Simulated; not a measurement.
**B2+ (sextet): correlated methods under varied settings**

What do other methods and options give for B2+ (sextet) at this geometry, and how long do they take?

Method: the settings change from run to run; program: unnamed code, Gaussian basis.

11 further runs of the same task are left out: 4 that didn't finish, 7 set aside as unsound or not needed. Runs told in other sessions of the task aren't counted.

### 1 The system

The geometry is a PBE0/def2-TZVP stationary point (not a proven minimum) of the parent state, kept for this charge and spin.

2 atoms, charge 1, spin multiplicity 6.

Atoms are counted from 1 here; the program's logs count them from 0.

Bond lengths: B1–B2 1.628 Å.

Coordinates:

```xyz
2
charge 1, multiplicity 6
B     0.00000    0.00000    0.00000
B     0.00000    0.00000    1.62820
```

### 2 BCCD on ROHF/cc-pVTZ

in.yaml reads:

```yaml
crystal:
  periodic: [false, false, false]
  atoms:
    - {symbol: B, position_ang: [0.000000, 0.000000, 0.000000]}
    - {symbol: B, position_ang: [0.000000, 0.000000, 1.628200]}
basis:
  gaussian: {orbitals: cc-pVTZ}
total_charge: 1
magnetization: {spin_polarized: false, initial_magnetization: 5}
correlation: {method: bccd, electrons: outside_noble_gas}
scf: {lower_state_search: off}
output: {forces: true}
```

The run is started by

```sh
$ dft run in.yaml --threads 1 --pin off --events-out ev --progress --plain --max-ram 2393MiB
```

The program printed, shortened:

```text
Functional definition: HF
  name "HF"
  cite "Fock, Z. Phys. 61, 126 (1930) doi:10.1007/BF01340294"
  parent pbe
[...]
362 factors; integrals over basis functions are off by at most 7.7e-4 eV
[...]
mean field -1324.52867309 eV, -48.6755309384 hartree, gradient 8.7e-7 eV, S^2 8.750000; 0 other end points of the search recorded, 0 dependent functions left out
2 core orbitals not correlated: weight in the atoms' cores, before any rotation towards them, 1.000 or more for the frozen orbitals, at most 0.000 for the correlated occupied ones
reference -1324.52867309 eV, -48.6755309384 hartree; 5, 0 occupied and 53, 58 virtual orbitals, 362 factors
second order -1.05963217 eV of doubles, -0.00000002 eV of singles
cycle   1  -1.31322555 eV  change   -2.5e-1 eV  update   4.6e-2
[...]
cycle   9  -1.43149969 eV  change   -1.4e-6 eV  update   2.7e-7
[...]
Total energy: -1325.96017278 eV, -48.7281375815 hartree
Atom 0 at     0.000000     0.000000     0.000000 Å, force     0.000000     0.000000    -0.934841 eV/Å
Atom 1 at     0.000000     0.000000     1.628200 Å, force    -0.000000    -0.000000     0.934841 eV/Å
Dipole moment:     0.000000    -0.000000     0.000000 e Å
Checks for a lower state left out: starts, cluster_reference, orbital_swaps, neighbouring_geometries, increment
```

Run time: 1.1 s. Hardware: 1 thread of AMD EPYC 9R45, shared host; peak memory 0.28 GiB.

From the report: correlation -1.4315 eV; largest double amplitude 0.12.

### 3 BCCD on UHF/6-31G

in.yaml reads:

```yaml
crystal:
  periodic: [false, false, false]
  atoms:
    - {symbol: B, position_ang: [0.000000, 0.000000, 0.000000]}
    - {symbol: B, position_ang: [0.000000, 0.000000, 1.628200]}
basis:
  gaussian: {orbitals: 6-31G}
total_charge: 1
magnetization: {spin_polarized: true, initial_magnetization: 5}
correlation: {method: bccd, electrons: outside_noble_gas, diis_vectors: 2}
scf: {omitted_lower_state_checks: [cluster_reference]}
output: {forces: true}
```

Same command.

The program printed, shortened:

```text
Functional definition: HF
  name "HF"
  cite "Fock, Z. Phys. 61, 126 (1930) doi:10.1007/BF01340294"
  parent pbe
[...]
252 factors; integrals over basis functions are off by at most 1.7e-4 eV
[...]
mean field -1323.25450087 eV, -48.6287059729 hartree, gradient 1.6e-6 eV, S^2 8.750002; 2 other end points of the search recorded, 0 dependent functions left out
2 core orbitals not correlated: weight in the atoms' cores, before any rotation towards them, 1.000 or more for the frozen orbitals, at most 0.000 for the correlated occupied ones
reference -1323.25450087 eV, -48.6287059729 hartree; 5, 0 occupied and 11, 16 virtual orbitals, 252 factors
second order -0.73280353 eV of doubles, -0.00000000 eV of singles
cycle   1  -0.93776818 eV  change   -2.0e-1 eV  update   4.6e-2
[...]
cycle  11  -1.03484545 eV  change    1.1e-7 eV  update   1.2e-7
[...]
Total energy: -1324.28934633 eV, -48.6667358419 hartree
Atom 0 at     0.000000     0.000000     0.000000 Å, force     0.000000    -0.000000    -1.849322 eV/Å
Atom 1 at     0.000000     0.000000     1.628200 Å, force     0.000000     0.000000     1.849322 eV/Å
Dipole moment:     0.000000     0.000000     0.000000 e Å
Checks for a lower state left out: cluster_reference
```

Run time: 0.15 s. Hardware: 1 thread of AMD EPYC 9R45, shared host.

From the report: ⟨S²⟩ of the determinant 8.750 (pure sextet: 8.75); correlation -1.0348 eV; largest double amplitude 0.15.

### 4 CCSDT(Q)/def2-SVPD

in.yaml reads:

```yaml
crystal:
  periodic: [false, false, false]
  atoms:
    - {symbol: B, position_ang: [0.000000, 0.000000, 0.000000]}
    - {symbol: B, position_ang: [0.000000, 0.000000, 1.628200]}
basis:
  gaussian: {orbitals: def2-SVPD}
total_charge: 1
magnetization: {spin_polarized: false, initial_magnetization: 5}
hamiltonian: {xc: {name: r2SCAN}}
correlation: {method: ccsdt_q, electrons: valence}
scf: {lower_state_search: full}
output: {forces: true}
```

The command is unchanged.

The program printed, shortened:

```text
Functional definition: r2SCAN
  name "r2SCAN"
  cite "Furness, Kaplan, Ning, Perdew & Sun, J. Phys. Chem. Lett. 11, 8208 (2020) doi:10.1021/acs.jpclett.0c02405"
  cite "Furness, Kaplan, Ning, Perdew & Sun, J. Phys. Chem. Lett. 11, 9248 (2020) doi:10.1021/acs.jpclett.0c03077"
  parent r2scan
[...]
681 factors; integrals over basis functions are off by at most 1.3e-7 eV
[...]
mean field -1328.21386936 eV, -48.8109594034 hartree, gradient 8.7e-7 eV, S^2 8.750000; 5 other end points of the search recorded, 0 dependent functions left out
2 core orbitals not correlated: weight in the atoms' cores, before any rotation towards them, 1.000 or more for the frozen orbitals, at most 0.000 for the correlated occupied ones
reference -1322.99458863 eV, -48.6191543742 hartree; 5, 0 occupied and 33, 38 virtual orbitals, 681 factors
second order -0.99131690 eV of doubles, -0.08909304 eV of singles
cycle   1  -1.31541647 eV  change   -2.4e-1 eV  update   4.4e-2
[...]
cycle  10  -1.45077932 eV  change   -7.3e-8 eV  update   1.6e-7
perturbative correction -0.00094493 eV, -0.0000347255 hartree
[...]
Total energy: -1324.44631288 eV, -48.6725042563 hartree
Atom 0 at     0.000000     0.000000     0.000000 Å, force     0.000000    -0.000000    -1.120753 eV/Å
Atom 1 at     0.000000     0.000000     1.628200 Å, force    -0.000000    -0.000000     1.120753 eV/Å
Dipole moment:     0.000000    -0.000000     0.000000 e Å
```

Run time: 9.5 s. Hardware: 1 thread of AMD EPYC 9R45, shared host; peak memory 0.36 GiB.

From the report: correlation -1.4517 eV; T1 0.016; largest double amplitude 0.14. The orbitals are Kohn-Sham ones, so correlation energy and T1 don't compare with those on Hartree-Fock orbitals.

### 5 The runs in one table

Where basis and cores are those of an earlier UCCSDT(Q)/cc-pVTZ run (-1326.0115 eV), and the records show the same count of frozen orbitals and kind of state, the miss against it is given; a blank cell means that this couldn't be shown.

| level | correlated | functions | energy (eV) | from UCCSDT(Q) (meV) | time |
| --- | --- | --- | --- | --- | --- |
| BCCD on ROHF/cc-pVTZ | outside noble gas | 60 | -1325.9602 | 51.3 | 1.1 s |
| BCCD on UHF/6-31G | outside noble gas | 18 | -1324.2893 |  | 0.15 s |
| CCSDT(Q)/def2-SVPD (on r2SCAN orbitals) | valence | 40 | -1324.4463 |  | 9.5 s |

### 6 Summary of results

| quantity | value |
| --- | --- |
| runs | 3 |
| quickest | BCCD on UHF/6-31G, 0.15 s |
| slowest | CCSDT(Q)/def2-SVPD (on r2SCAN orbitals), 9.5 s |

**Reading.** Total energies in different bases, with other cores or another treatment of relativity can't be set against each other. CCSDT(Q)/def2-SVPD (on r2SCAN orbitals) took 63 times as long as BCCD on UHF/6-31G; the jobs differ in more than the method.
